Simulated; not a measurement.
# AlBH2 (triplet): correlated methods under varied settings

Aim: run AlBH2 (triplet) at one geometry under a spread of methods and options, and see what each costs and gives.

The runs use an electronic-structure code, Gaussian basis; the settings change from run to run.

21 further runs of the same task are left out: 8 that didn't finish, 13 set aside as unsound or not needed.

**1. The system**

The geometry is a PBE0/def2-TZVP stationary point (not a proven minimum).

4 atoms, charge 0, spin multiplicity 3.

Atoms are counted from 1 here; the program's logs count them from 0.

Bond lengths: B1–Al2 2.079 Å, Al2–H3 1.585 Å, Al2–H4 1.585 Å. Angles: B1–Al2–H3 117.0°, B1–Al2–H4 117.0°, H3–Al2–H4 125.9°.

Geometry (Å):

```
B     0.0000    0.0000    1.5511
Al    0.0000    0.0000   -0.5282
H     0.0000   -1.4113   -1.2487
H     0.0000    1.4113   -1.2487
```

**2. CASSCF(2,4)/def2-SVP**

in.yaml

```yaml
crystal:
  periodic: [false, false, false]
  atoms:
    - {symbol: B, position_ang: [0.000000, 0.000000, 1.551119]}
    - {symbol: Al, position_ang: [0.000000, 0.000000, -0.528209]}
    - {symbol: H, position_ang: [0.000000, -1.411327, -1.248716]}
    - {symbol: H, position_ang: [0.000000, 1.411327, -1.248716]}
basis:
  gaussian: {orbitals: def2-SVP}
magnetization: {spin_polarized: false, initial_magnetization: 2}
correlation: {active_space: {window: {electrons: 2, orbitals: 4}}}
```

Launch:

```console
dft run in.yaml --threads 1 --pin off --events-out ev --progress --plain --max-ram 2393MiB
```

The log of the run:

```text
Functional definition: HF
  name "HF"
  cite "Fock, Z. Phys. 61, 126 (1930) doi:10.1007/BF01340294"
  parent pbe
  exchange = exact_x
  correlation = 0
406 factors; integrals over basis functions are off by at most 1.1e-3 eV
mean field evaluation 1: about -7277.8479 eV, gradient 9.5e0 eV
mean field evaluation 2: about -7277.8618 eV, gradient 9.5e0 eV
mean field evaluation 4: about -7279.4730 eV, gradient 2.0e0 eV
mean field evaluation 8: about -7279.6280 eV, gradient 3.9e-1 eV
mean field evaluation 16: about -7279.6324 eV, gradient 2.0e-6 eV
mean field evaluation 32: about -7279.4078 eV, gradient 6.9e-1 eV
mean field evaluation 64: about -7279.1795 eV, gradient 2.2e-6 eV
mean field -7279.63243026 eV, -267.5215574999 hartree, gradient 2.0e-6 eV, S^2 2.000000; 6 other end points of the search recorded, 0 dependent functions left out
reference -7279.63243026 eV, -267.5215574999 hartree; 11, 9 occupied and 31, 33 virtual orbitals, 406 factors
state -7279.75064835 eV, -267.5259019347 hartree
Total energy: -7279.75064835 eV, -267.5259019347 hartree
```

Run time: 1.1 s. Hardware: 1 thread of Intel Xeon Platinum 8488C, shared host.

From the report: 16 determinants; active occupations 1.00, 1.00, 0.00, 0.00.

**3. BCCD on ROHF/6-31G**

in.yaml: that of step 2 with these lines changed.

```diff
@@ -8,4 +8,6 @@
 basis:
-  gaussian: {orbitals: def2-SVP}
+  gaussian: {orbitals: 6-31G}
 magnetization: {spin_polarized: false, initial_magnetization: 2}
-correlation: {active_space: {window: {electrons: 2, orbitals: 4}}}
+correlation: {method: bccd, electrons: outside_noble_gas}
+scf: {omitted_lower_state_checks: [cluster_reference]}
+output: {forces: true}
```

Same command.

The log of the run, shortened:

```text
Functional definition: HF
  name "HF"
  cite "Fock, Z. Phys. 61, 126 (1930) doi:10.1007/BF01340294"
  parent pbe
[...]
328 factors; integrals over basis functions are off by at most 1.5e-4 eV
[...]
mean field -7281.09637806 eV, -267.5753565895 hartree, gradient 2.5e-6 eV, S^2 2.000000; 6 other end points of the search recorded, 0 dependent functions left out
6 core orbitals not correlated: weight in the atoms' cores, before any rotation towards them, 1.000 or more for the frozen orbitals, at most 0.000 for the correlated occupied ones
reference -7281.09637806 eV, -267.5753565895 hartree; 5, 3 occupied and 15, 17 virtual orbitals, 328 factors
second order -1.53766607 eV of doubles, -0.00827538 eV of singles
cycle   1  -1.98622547 eV  change   -4.4e-1 eV  update   6.8e-2
[...]
cycle  15  -2.27932301 eV  change   -9.0e-8 eV  update   1.3e-7
[...]
Total energy: -7283.37570107 eV, -267.6591201651 hartree
Atom 0 at     0.000000     0.000000     1.551119 Å, force    -0.000000    -0.000000     0.492522 eV/Å
Atom 1 at     0.000000     0.000000    -0.528209 Å, force     0.000000     0.000000    -0.016624 eV/Å
Atom 2 at     0.000000    -1.411327    -1.248716 Å, force     0.000000    -0.432774    -0.237949 eV/Å
Atom 3 at     0.000000     1.411327    -1.248716 Å, force    -0.000000     0.432774    -0.237949 eV/Å
Dipole moment:    -0.000000    -0.000000     0.036934 e Å
Checks for a lower state left out: cluster_reference
```

Run time: 0.96 s. Hardware: 1 thread of Intel Xeon Platinum 8488C, shared host.

From the report: correlation -2.2793 eV; largest double amplitude 0.06.

**4. CCSDT(Q)/6-31G**

in.yaml: that of step 3 with these lines changed.

```diff
@@ -10,4 +10,4 @@
 magnetization: {spin_polarized: false, initial_magnetization: 2}
-correlation: {method: bccd, electrons: outside_noble_gas}
-scf: {omitted_lower_state_checks: [cluster_reference]}
-output: {forces: true}
+hamiltonian: {xc: {name: PBE0}}
+correlation: {method: ccsdt_q, electrons: outside_noble_gas}
+scf: {lower_state_search: off}
```

Same command.

The log of the run, shortened:

```text
Functional definition: PBE0
  name "PBE0"
  cite "Adamo & Barone, J. Chem. Phys. 110, 6158 (1999) doi:10.1063/1.478522"
  cite "Perdew, Burke & Ernzerhof, Phys. Rev. Lett. 77, 3865 (1996) doi:10.1103/PhysRevLett.77.3865"
  parent pbe
[...]
573 factors; integrals over basis functions are off by at most 1.6e-7 eV
[...]
mean field -7295.46920690 eV, -268.1035483069 hartree, gradient 5.2e-6 eV, S^2 2.000000; 0 other end points of the search recorded, 0 dependent functions left out
6 core orbitals not correlated: weight in the atoms' cores, before any rotation towards them, 1.000 or more for the frozen orbitals, at most 0.000 for the correlated occupied ones
reference -7280.80765108 eV, -267.5647460686 hartree; 5, 3 occupied and 15, 17 virtual orbitals, 573 factors
second order -1.73742315 eV of doubles, -0.15153372 eV of singles
cycle   1  -2.29041541 eV  change   -4.0e-1 eV  update   6.5e-2
[...]
cycle  17  -2.60141965 eV  change    6.9e-7 eV  update   7.5e-7
perturbative correction -0.00266586 eV, -0.0000979685 hartree
Total energy: -7283.41173660 eV, -267.6604444462 hartree
Checks for a lower state left out: stability, starts, cluster_reference, orbital_swaps, neighbouring_geometries, increment
```

Wall time 3.1 s (1 thread of Intel Xeon Platinum 8488C, shared host).

From the report: correlation -2.6041 eV; T1 0.017; largest double amplitude 0.07. The orbitals are Kohn-Sham ones, so correlation energy and T1 don't compare with those on Hartree-Fock orbitals.

**5. CCSDT(Q) on ROHF/6-31G**

in.yaml: that of step 4 with these lines changed.

```diff
@@ -10,3 +10,2 @@
 magnetization: {spin_polarized: false, initial_magnetization: 2}
-hamiltonian: {xc: {name: PBE0}}
 correlation: {method: ccsdt_q, electrons: outside_noble_gas}
```

Launched as before.

The log of the run, shortened:

```text
Functional definition: HF
  name "HF"
  cite "Fock, Z. Phys. 61, 126 (1930) doi:10.1007/BF01340294"
  parent pbe
[...]
573 factors; integrals over basis functions are off by at most 1.6e-7 eV
[...]
mean field -7281.09649203 eV, -267.5753607776 hartree, gradient 3.8e-6 eV, S^2 2.000000; 0 other end points of the search recorded, 0 dependent functions left out
6 core orbitals not correlated: weight in the atoms' cores, before any rotation towards them, 1.000 or more for the frozen orbitals, at most 0.000 for the correlated occupied ones
reference -7281.09649203 eV, -267.5753607776 hartree; 5, 3 occupied and 15, 17 virtual orbitals, 573 factors
second order -1.53768363 eV of doubles, -0.00827554 eV of singles
cycle   1  -1.97321231 eV  change   -4.3e-1 eV  update   7.0e-2
[...]
cycle  18  -2.35724583 eV  change    1.6e-7 eV  update   5.2e-7
perturbative correction -0.00251444 eV, -0.0000924040 hartree
Total energy: -7283.45625230 eV, -267.6620803682 hartree
Checks for a lower state left out: stability, starts, cluster_reference, orbital_swaps, neighbouring_geometries, increment
```

It took 2.9 s on 1 thread of Intel Xeon Platinum 8488C, shared host.

From the report: correlation -2.3598 eV; T1 0.035; largest double amplitude 0.07.

**6. All runs side by side**

Where basis and cores are those of an earlier FCI/6-31G run (-7283.4576 eV), and the state is the same kind, the miss against it is given.

```csv
level,correlated,functions,energy (eV),from FCI (meV),time
"CASSCF(2,4)/def2-SVP",,42,-7279.7506,,1.1 s
BCCD on ROHF/6-31G,outside noble gas,26,-7283.3757,81.9,0.96 s
CCSDT(Q)/6-31G (on PBE0 orbitals),outside noble gas,26,-7283.4117,45.8,3.1 s
CCSDT(Q) on ROHF/6-31G,outside noble gas,26,-7283.4563,1.3,2.9 s
```

**7. What came out**

| quantity | value |
| --- | --- |
| runs | 4 |
| quickest | BCCD on ROHF/6-31G, 0.96 s |
| slowest | CCSDT(Q)/6-31G (on PBE0 orbitals), 3.1 s |

What this shows: Total energies in different bases, with other cores or another treatment of relativity can't be set against each other. CCSDT(Q)/6-31G (on PBE0 orbitals) took 3 times as long as BCCD on ROHF/6-31G; the jobs differ in more than the method. Among the correlated runs with a miss given, it spans +1 to +82 meV. Cores frozen from Kohn-Sham orbitals shift the total energy.
